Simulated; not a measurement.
In PBE (plane waves, PAW), Te in the trigonal Se type structure (P3_121) relaxes to a = 4.525 Å, c = 5.951 Å.

The Kohn–Sham gap is 0.21 eV (indirect). The valence maximum lies on the H–K line, 6 % of the way from H and the conduction minimum at H (2 equivalent valleys).

Measured, for comparison: gap (eV) 0.33 [compiled measured gap; temperature not stated; as given in Manish Kothakonda, Aaron D. Kaplan, Eric B. Isaacs et al., ACS Materials Au (2022), arXiv:2208.02841] against 0.21 (no spin–orbit coupling); V (Å³/atom) 33.30 [static lattice; 0 K; as given in K. Lejaeghere, V. Van Speybroeck, G. Van Oost et al., Critical reviews in solid state and materials sciences (2013), arXiv:1204.2733] against 35.17. The calculation is for a static lattice.

The cell was relaxed with PBE under the symmetry of its start. A crystal of weakly bound chains computed without a dispersion correction: the cell and the soft elastic constants depend strongly on that. Spin–orbit coupling is left out wherever it is not named.

Potentials: the later of the program's two PAW sets.
